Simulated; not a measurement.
# CHOSi (doublet): PBE, BLYP, r2SCAN, B97M-V, PBE0, B3LYP, wB97M-V, B2PLYP over vertical spin and charge gaps, def2-QZVPP

Aim: run CHOSi (doublet) with these functionals over vertical spin and charge gaps, and hold them against the top wave-function level at the same points.

Method: def2-QZVPP, all electrons in the functionals, frozen cores in the correlation of double hybrids and RPA; program: unnamed code, Gaussian basis.

The runs, in order: PBE, BLYP, r2SCAN, B97M-V, PBE0, B3LYP, wB97M-V, B2PLYP, at charge 0, doublet; charge 0, quartet; charge 1, singlet; charge 1, triplet.

2 further runs of the same task are left out: 2 set aside as unsound or not needed.

## 1. The geometry

The geometry is a PBE0/def2-TZVP stationary point (not a proven minimum).

4 atoms, charge 0, spin multiplicity 2.

Atoms are counted from 1 here; the program's logs count them from 0.

Bond lengths: C1–O2 1.127 Å, Si3–H4 1.529 Å.

No dispersion term is added; B97M-V, wB97M-V hold VV10 nonlocal correlation. B3LYP takes the VWN-RPA correlation.

The geometry shown and the zero of energy belong to the point charge 0, doublet. The yardstick, UCCSD(T), and other wave-function levels (R restricted, U unrestricted, valence and pair active spaces) come from earlier runs.

## 2. PBE, charge 0, doublet

Input file in.yaml:

```yaml
crystal:
  periodic: [false, false, false]
  atoms:
    - {symbol: C, position_ang: [0.000000, -0.024020, 2.154831]}
    - {symbol: O, position_ang: [0.000000, 0.064782, 1.031260]}
    - {symbol: Si, position_ang: [0.000000, -0.078311, -1.463067]}
    - {symbol: H, position_ang: [0.000000, 1.439987, -1.279434]}
basis:
  gaussian: {orbitals: "def2-QZVPP.json"}
magnetization: {spin_polarized: true, initial_magnetization: 1}
hamiltonian: {xc: {name: PBE}}
output: {orbitals: {seedname: orbitals}}
```

The run is started by

```bash
$ dft run in.yaml --threads 1 --pin off --events-out ev --progress --plain --max-ram 2393MiB
```

Standard output (excerpt; [...] marks lines left out):

```text
Functional definition: PBE
  name "PBE"
  cite "Perdew, Burke & Ernzerhof, Phys. Rev. Lett. 77, 3865 (1996) doi:10.1103/PhysRevLett.77.3865"
  parent pbe
[...]
764 factors; their error is unknown
[...]
mean field -10968.73258132 eV, -403.0934874896 hartree, gradient 3.0e-5 eV, S^2 0.755957; 5 other end points of the search recorded, 0 dependent functions left out
reference -10968.73262314 eV, -403.0934890264 hartree; 15, 14 occupied and 199, 200 virtual orbitals, 764 factors
Total energy: -10968.73262314 eV, -403.0934890264 hartree
```

It took 16 s on 1 thread of Arm Neoverse V2, shared host; peak memory 0.41 GiB.

From the report: ⟨S²⟩ of the determinant 0.756 (pure doublet: 0.75).

## 3. PBE, charge 0, quartet

Changes to in.yaml since step 2:

```diff
@@ -9,3 +9,3 @@
   gaussian: {orbitals: "def2-QZVPP.json"}
-magnetization: {spin_polarized: true, initial_magnetization: 1}
+magnetization: {spin_polarized: true, initial_magnetization: 3}
 hamiltonian: {xc: {name: PBE}}
```

The command is unchanged.

Standard output (excerpt; [...] marks lines left out):

```text
Functional definition: PBE
  name "PBE"
  cite "Perdew, Burke & Ernzerhof, Phys. Rev. Lett. 77, 3865 (1996) doi:10.1103/PhysRevLett.77.3865"
  parent pbe
[...]
764 factors; their error is unknown
[...]
mean field -10966.48530832 eV, -403.0109017299 hartree, gradient 5.0e-5 eV, S^2 3.751218; 4 other end points of the search recorded, 0 dependent functions left out
reference -10966.48535176 eV, -403.0109033262 hartree; 16, 13 occupied and 198, 201 virtual orbitals, 764 factors
Total energy: -10966.48535176 eV, -403.0109033262 hartree
```

Wall time 12 s (1 thread of Arm Neoverse V2, shared host); peak memory 0.38 GiB.

From the report: ⟨S²⟩ of the determinant 3.751 (pure quartet: 3.75).

From charge 0, doublet: +2.247 eV.

## 4. PBE, charge 1, singlet

Changes to in.yaml since step 3:

```diff
@@ -9,3 +9,4 @@
   gaussian: {orbitals: "def2-QZVPP.json"}
-magnetization: {spin_polarized: true, initial_magnetization: 3}
+total_charge: 1
+magnetization: {spin_polarized: true, initial_magnetization: 0}
 hamiltonian: {xc: {name: PBE}}
```

Launched as before.

Standard output (excerpt; [...] marks lines left out):

```text
Functional definition: PBE
  name "PBE"
  cite "Perdew, Burke & Ernzerhof, Phys. Rev. Lett. 77, 3865 (1996) doi:10.1103/PhysRevLett.77.3865"
  parent pbe
[...]
764 factors; their error is unknown
[...]
mean field -10961.06486990 eV, -402.8117042922 hartree, gradient 5.4e-5 eV, S^2 0.000000; 1 other end points of the search recorded, 0 dependent functions left out
reference -10961.06491201 eV, -402.8117058396 hartree; 14, 14 occupied and 200, 200 virtual orbitals, 764 factors
Total energy: -10961.06491201 eV, -402.8117058396 hartree
```

It took 5.5 s on 1 thread of Arm Neoverse V2, shared host.

From the report: ⟨S²⟩ of the determinant 0.000 (pure singlet: 0.00).

From charge 0, doublet: +7.668 eV.

## 5. PBE, charge 1, triplet

Changes to in.yaml since step 4:

```diff
@@ -10,3 +10,3 @@
 total_charge: 1
-magnetization: {spin_polarized: true, initial_magnetization: 0}
+magnetization: {spin_polarized: true, initial_magnetization: 2}
 hamiltonian: {xc: {name: PBE}}
```

Launched as before.

Standard output (excerpt; [...] marks lines left out):

```text
Functional definition: PBE
  name "PBE"
  cite "Perdew, Burke & Ernzerhof, Phys. Rev. Lett. 77, 3865 (1996) doi:10.1103/PhysRevLett.77.3865"
  parent pbe
[...]
764 factors; their error is unknown
[...]
mean field -10959.11330207 eV, -402.7399854971 hartree, gradient 2.9e-5 eV, S^2 2.004377; 5 other end points of the search recorded, 0 dependent functions left out
reference -10959.11335003 eV, -402.7399872599 hartree; 15, 13 occupied and 199, 201 virtual orbitals, 764 factors
Total energy: -10959.11335003 eV, -402.7399872599 hartree
```

Run time: 16 s. Hardware: 1 thread of Arm Neoverse V2, shared host; peak memory 0.41 GiB.

From the report: ⟨S²⟩ of the determinant 2.004 (pure triplet: 2.00).

From charge 0, doublet: +9.619 eV.

## 6. BLYP, charge 0, doublet

Changes to in.yaml since step 5:

```diff
@@ -9,5 +9,3 @@
   gaussian: {orbitals: "def2-QZVPP.json"}
-total_charge: 1
-magnetization: {spin_polarized: true, initial_magnetization: 2}
-hamiltonian: {xc: {name: PBE}}
-output: {orbitals: {seedname: orbitals}}
+magnetization: {spin_polarized: true, initial_magnetization: 1}
+hamiltonian: {xc: {name: BLYP}}
```

Same command.

Standard output (excerpt; [...] marks lines left out):

```text
Functional definition: BLYP
  name "BLYP"
  cite "Becke, Phys. Rev. A 38, 3098 (1988) doi:10.1103/PhysRevA.38.3098"
  cite "Lee, Yang & Parr, Phys. Rev. B 37, 785 (1988) doi:10.1103/PhysRevB.37.785"
[...]
764 factors; their error is unknown
[...]
mean field -10976.08103765 eV, -403.3635382788 hartree, gradient 2.8e-5 eV, S^2 0.754304; 5 other end points of the search recorded, 0 dependent functions left out
reference -10976.08134551 eV, -403.3635495923 hartree; 15, 14 occupied and 199, 200 virtual orbitals, 764 factors
Total energy: -10976.08134551 eV, -403.3635495923 hartree
```

Wall time 18 s (1 thread of Arm Neoverse V2, shared host); peak memory 0.41 GiB.

From the report: ⟨S²⟩ of the determinant 0.754 (pure doublet: 0.75).

## 7. BLYP, charge 0, quartet

Changes to in.yaml since step 6:

```diff
@@ -9,3 +9,3 @@
   gaussian: {orbitals: "def2-QZVPP.json"}
-magnetization: {spin_polarized: true, initial_magnetization: 1}
+magnetization: {spin_polarized: true, initial_magnetization: 3}
 hamiltonian: {xc: {name: BLYP}}
```

The command is unchanged.

Standard output (excerpt; [...] marks lines left out):

```text
Functional definition: BLYP
  name "BLYP"
  cite "Becke, Phys. Rev. A 38, 3098 (1988) doi:10.1103/PhysRevA.38.3098"
  cite "Lee, Yang & Parr, Phys. Rev. B 37, 785 (1988) doi:10.1103/PhysRevB.37.785"
[...]
764 factors; their error is unknown
[...]
mean field -10973.52514631 eV, -403.2696110044 hartree, gradient 6.9e-5 eV, S^2 3.751398; 4 other end points of the search recorded, 0 dependent functions left out
reference -10973.52544580 eV, -403.2696220103 hartree; 16, 13 occupied and 198, 201 virtual orbitals, 764 factors
Total energy: -10973.52544580 eV, -403.2696220103 hartree
```

It took 14 s on 1 thread of Arm Neoverse V2, shared host; peak memory 0.38 GiB.

From the report: ⟨S²⟩ of the determinant 3.751 (pure quartet: 3.75).

From charge 0, doublet: +2.556 eV.

## 8. BLYP, charge 1, singlet

Changes to in.yaml since step 7:

```diff
@@ -9,3 +9,4 @@
   gaussian: {orbitals: "def2-QZVPP.json"}
-magnetization: {spin_polarized: true, initial_magnetization: 3}
+total_charge: 1
+magnetization: {spin_polarized: true, initial_magnetization: 0}
 hamiltonian: {xc: {name: BLYP}}
```

Same command.

Standard output (excerpt; [...] marks lines left out):

```text
Functional definition: BLYP
  name "BLYP"
  cite "Becke, Phys. Rev. A 38, 3098 (1988) doi:10.1103/PhysRevA.38.3098"
  cite "Lee, Yang & Parr, Phys. Rev. B 37, 785 (1988) doi:10.1103/PhysRevB.37.785"
[...]
764 factors; their error is unknown
[...]
mean field -10968.63404032 eV, -403.0898661747 hartree, gradient 5.0e-5 eV, S^2 0.000000; 1 other end points of the search recorded, 0 dependent functions left out
reference -10968.63435998 eV, -403.0898779218 hartree; 14, 14 occupied and 200, 200 virtual orbitals, 764 factors
Total energy: -10968.63435998 eV, -403.0898779218 hartree
```

Run time: 5.5 s. Hardware: 1 thread of Arm Neoverse V2, shared host.

From the report: ⟨S²⟩ of the determinant 0.000 (pure singlet: 0.00).

From charge 0, doublet: +7.447 eV.

## 9. BLYP, charge 1, triplet

Changes to in.yaml since step 8:

```diff
@@ -10,3 +10,3 @@
 total_charge: 1
-magnetization: {spin_polarized: true, initial_magnetization: 0}
+magnetization: {spin_polarized: true, initial_magnetization: 2}
 hamiltonian: {xc: {name: BLYP}}
```

Launched as before.

Standard output (excerpt; [...] marks lines left out):

```text
Functional definition: BLYP
  name "BLYP"
  cite "Becke, Phys. Rev. A 38, 3098 (1988) doi:10.1103/PhysRevA.38.3098"
  cite "Lee, Yang & Parr, Phys. Rev. B 37, 785 (1988) doi:10.1103/PhysRevB.37.785"
[...]
764 factors; their error is unknown
[...]
mean field -10966.48828241 eV, -403.0110110258 hartree, gradient 7.7e-5 eV, S^2 2.003790; 7 other end points of the search recorded, 0 dependent functions left out
reference -10966.48860401 eV, -403.0110228444 hartree; 15, 13 occupied and 199, 201 virtual orbitals, 764 factors
Total energy: -10966.48860401 eV, -403.0110228444 hartree
```

Wall time 18 s (1 thread of Arm Neoverse V2, shared host); peak memory 0.41 GiB.

From the report: ⟨S²⟩ of the determinant 2.004 (pure triplet: 2.00).

From charge 0, doublet: +9.593 eV.

## 10. r2SCAN, charge 0, doublet

Changes to in.yaml since step 9:

```diff
@@ -9,4 +9,3 @@
   gaussian: {orbitals: "def2-QZVPP.json"}
-total_charge: 1
-magnetization: {spin_polarized: true, initial_magnetization: 2}
-hamiltonian: {xc: {name: BLYP}}
+magnetization: {spin_polarized: true, initial_magnetization: 1}
+hamiltonian: {xc: {name: r2SCAN}}
```

Same command.

Standard output (excerpt; [...] marks lines left out):

```text
Functional definition: r2SCAN
  name "r2SCAN"
  cite "Furness, Kaplan, Ning, Perdew & Sun, J. Phys. Chem. Lett. 11, 8208 (2020) doi:10.1021/acs.jpclett.0c02405"
  cite "Furness, Kaplan, Ning, Perdew & Sun, J. Phys. Chem. Lett. 11, 9248 (2020) doi:10.1021/acs.jpclett.0c03077"
  parent r2scan
[...]
764 factors; their error is unknown
[...]
mean field -10973.68295654 eV, -403.2754104232 hartree, gradient 4.1e-5 eV, S^2 0.763825; 6 other end points of the search recorded, 0 dependent functions left out
reference -10973.68297360 eV, -403.2754110503 hartree; 15, 14 occupied and 199, 200 virtual orbitals, 764 factors
Total energy: -10973.68297360 eV, -403.2754110503 hartree
```

Wall time 36 s (1 thread of Arm Neoverse V2, shared host); peak memory 0.48 GiB.

From the report: ⟨S²⟩ of the determinant 0.764 (pure doublet: 0.75).

## 11. r2SCAN, charge 0, quartet

Changes to in.yaml since step 10:

```diff
@@ -9,3 +9,3 @@
   gaussian: {orbitals: "def2-QZVPP.json"}
-magnetization: {spin_polarized: true, initial_magnetization: 1}
+magnetization: {spin_polarized: true, initial_magnetization: 3}
 hamiltonian: {xc: {name: r2SCAN}}
```

The command is unchanged.

Standard output (excerpt; [...] marks lines left out):

```text
Functional definition: r2SCAN
  name "r2SCAN"
  cite "Furness, Kaplan, Ning, Perdew & Sun, J. Phys. Chem. Lett. 11, 8208 (2020) doi:10.1021/acs.jpclett.0c02405"
  cite "Furness, Kaplan, Ning, Perdew & Sun, J. Phys. Chem. Lett. 11, 9248 (2020) doi:10.1021/acs.jpclett.0c03077"
  parent r2scan
[...]
764 factors; their error is unknown
[...]
mean field -10971.64055649 eV, -403.2003536059 hartree, gradient 3.2e-5 eV, S^2 3.752191; 0 other end points of the search recorded, 0 dependent functions left out
reference -10971.64057416 eV, -403.2003542552 hartree; 16, 13 occupied and 198, 201 virtual orbitals, 764 factors
Total energy: -10971.64057416 eV, -403.2003542552 hartree
```

Wall time 12 s (1 thread of Arm Neoverse V2, shared host); peak memory 0.4 GiB.

From the report: ⟨S²⟩ of the determinant 3.752 (pure quartet: 3.75).

From charge 0, doublet: +2.042 eV.

## 12. r2SCAN, charge 1, singlet

Changes to in.yaml since step 11:

```diff
@@ -9,3 +9,4 @@
   gaussian: {orbitals: "def2-QZVPP.json"}
-magnetization: {spin_polarized: true, initial_magnetization: 3}
+total_charge: 1
+magnetization: {spin_polarized: true, initial_magnetization: 0}
 hamiltonian: {xc: {name: r2SCAN}}
```

The command is unchanged.

Standard output (excerpt; [...] marks lines left out):

```text
Functional definition: r2SCAN
  name "r2SCAN"
  cite "Furness, Kaplan, Ning, Perdew & Sun, J. Phys. Chem. Lett. 11, 8208 (2020) doi:10.1021/acs.jpclett.0c02405"
  cite "Furness, Kaplan, Ning, Perdew & Sun, J. Phys. Chem. Lett. 11, 9248 (2020) doi:10.1021/acs.jpclett.0c03077"
  parent r2scan
[...]
764 factors; their error is unknown
[...]
mean field -10965.87125493 eV, -402.9883356841 hartree, gradient 1.5e-5 eV, S^2 0.000000; 2 other end points of the search recorded, 0 dependent functions left out
reference -10965.87126964 eV, -402.9883362247 hartree; 14, 14 occupied and 200, 200 virtual orbitals, 764 factors
Total energy: -10965.87126964 eV, -402.9883362247 hartree
```

It took 24 s on 1 thread of Arm Neoverse V2, shared host; peak memory 0.46 GiB.

From the report: ⟨S²⟩ of the determinant 0.000 (pure singlet: 0.00).

From charge 0, doublet: +7.812 eV.

## 13. r2SCAN, charge 1, triplet

Changes to in.yaml since step 12:

```diff
@@ -10,3 +10,3 @@
 total_charge: 1
-magnetization: {spin_polarized: true, initial_magnetization: 0}
+magnetization: {spin_polarized: true, initial_magnetization: 2}
 hamiltonian: {xc: {name: r2SCAN}}
```

Same command.

Standard output (excerpt; [...] marks lines left out):

```text
Functional definition: r2SCAN
  name "r2SCAN"
  cite "Furness, Kaplan, Ning, Perdew & Sun, J. Phys. Chem. Lett. 11, 8208 (2020) doi:10.1021/acs.jpclett.0c02405"
  cite "Furness, Kaplan, Ning, Perdew & Sun, J. Phys. Chem. Lett. 11, 9248 (2020) doi:10.1021/acs.jpclett.0c03077"
  parent r2scan
[...]
764 factors; their error is unknown
[...]
mean field -10964.14272652 eV, -402.9248134367 hartree, gradient 4.0e-5 eV, S^2 2.008019; 4 other end points of the search recorded, 0 dependent functions left out
reference -10964.14274363 eV, -402.9248140657 hartree; 15, 13 occupied and 199, 201 virtual orbitals, 764 factors
Total energy: -10964.14274363 eV, -402.9248140657 hartree
```

Run time: 23 s. Hardware: 1 thread of Arm Neoverse V2, shared host; peak memory 0.43 GiB.

From the report: ⟨S²⟩ of the determinant 2.008 (pure triplet: 2.00).

From charge 0, doublet: +9.540 eV.

[end of part 1 of 3]
